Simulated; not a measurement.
**PH₂+ (singlet): trial inputs and their diagnosis at distance P1–H3 = 1.754 Å**

2 inputs are run for PH₂+ (singlet) as typed; the log has to tell whether the result can be used and what must change.

Method: the settings change from run to run; program: unnamed code, Gaussian basis.

9 further runs of the same task are left out: 9 that didn't finish. Runs told in other sessions of the task aren't counted.

## (1) The system

The geometry derives from a PBE0/def2-TZVP stationary point (not a proven minimum). One bond is set to the value named and the two fragments are kept rigid.

3 atoms, charge 1, spin multiplicity 1.

Atoms are counted from 1 here; the program's logs count them from 0.

Bond lengths: P1–H2 1.429 Å.

## (2) Attempt 1

Input file in.yaml:

```yaml
crystal:
  periodic: [false, false, false]
  atoms:
    - {symbol: P, position_ang: [0.000000, -0.067737, -0.007121]}
    - {symbol: H, position_ang: [0.000000, 0.927658, -1.032677]}
    - {symbol: H, position_ang: [0.000000, 1.153880, 1.251516]}
basis:
  gaussian: {orbitals: cc-pVDZ}
total_charge: 1
correlation: {active_space: {window: {electrons: 2, orbitals: 2}}}
magnetization: {spin_polarized: true, initial_magnetization: 0}
```

Run with:

```sh
> dft run in.yaml --threads 1 --pin off --events-out ev --progress --plain --max-ram 2393MiB
```

What it wrote:

```text
Error: invalid value for `correlation.active_space`: it starts from restricted Hartree–Fock orbitals; set hamiltonian.xc: hf without magnetization.spin_polarized
```

Run time: 0.03 s. Hardware: 1 thread of Arm Neoverse V2, shared host.

Diagnosis: The run was refused. An active space is asked on unrestricted orbitals. Cure: drop spin_polarized: true.

## (3) Attempt 2

Input file in.yaml:

```yaml
crystal:
  periodic: [false, false, false]
  atoms:
    - {symbol: P, position_ang: [0.000000, -0.067737, -0.007121]}
    - {symbol: H, position_ang: [0.000000, 0.927658, -1.032677]}
    - {symbol: H, position_ang: [0.000000, 1.153880, 1.251516]}
basis:
  gaussian: {orbitals: def2-SVPD}
total_charge: 1
magnetization: {spin_polarized: false, initial_magnetization: 6}
hamiltonian: {xc: {name: B3LYP}}
correlation: {method: bccd_t, electrons: valence}
output: {forces: true}
```

Same command.

What it wrote, shortened:

```text
Functional definition: B3LYP
  name "B3LYP"
  cite "Stephens, Devlin, Chabalowski & Frisch, J. Phys. Chem. 98, 11623 (1994) doi:10.1021/j100096a001"
  cite "Becke, Phys. Rev. A 38, 3098 (1988) doi:10.1103/PhysRevA.38.3098"
  cite "Lee, Yang & Parr, Phys. Rev. B 37, 785 (1988) doi:10.1103/PhysRevB.37.785"
  cite "Vosko, Wilk & Nusair, Can. J. Phys. 58, 1200 (1980) doi:10.1139/p80-159"
[...]
377 factors; integrals over basis functions are off by at most 1.4e-3 eV
[...]
mean field -9286.32405603 eV, -341.2661145626 hartree, gradient 9.6e-6 eV, S^2 12.000000; 0 other end points of the search recorded, 0 dependent functions left out
[...]
5 core orbitals not correlated: weight in the atoms' cores, before any rotation towards them, 1.000 or more for the frozen orbitals, at most 0.000 for the correlated occupied ones
reference -9272.86137759 eV, -340.7713702551 hartree; 6, 0 occupied and 29, 35 virtual orbitals, 377 factors
second order -0.68114830 eV of doubles, -0.04714145 eV of singles
cycle   1  -0.89801951 eV  change   -1.7e-1 eV  update   2.8e-2
[...]
cycle   9  -0.95365608 eV  change    1.3e-6 eV  update   9.1e-7
perturbative correction -0.00629368 eV, -0.0002312886 hartree
[...]
Total energy: -9273.82132735 eV, -340.8066477582 hartree
Atom 0 at     0.000000    -0.067737    -0.007121 Å, force     0.000000   -13.174151     4.746605 eV/Å
Atom 1 at     0.000000     0.927658    -1.032677 Å, force     0.000000     8.852313    -9.546447 eV/Å
Atom 2 at     0.000000     1.153880     1.251516 Å, force    -0.000000     4.321838     4.799842 eV/Å
Dipole moment:    -0.000000     0.099023    -0.089432 e Å
```

Wall time 2 s (1 thread of Arm Neoverse V2, shared host).

**Diagnosis.** The run converged, which proves nothing about the input. Far too many unpaired electrons are asked for. Its energy belongs to the state of multiplicity 7, not to the singlet that was meant. To mend it, set initial_magnetization to that of the wanted state.

## (4) Summary

| attempt | level | ended | cause | time |
| --- | --- | --- | --- | --- |
| 1 | CASSCF(2,2)/cc-pVDZ | refused | an active space is asked on unrestricted orbitals | 0.03 s |
| 2 | BCCD(T)/def2-SVPD | converged | far too many unpaired electrons are asked for | 2 s |

1 refused, 1 converged. The input that converges on a wrong geometry or spin is the dangerous one: no error points at it, so geometry and ⟨S²⟩ have to be checked.
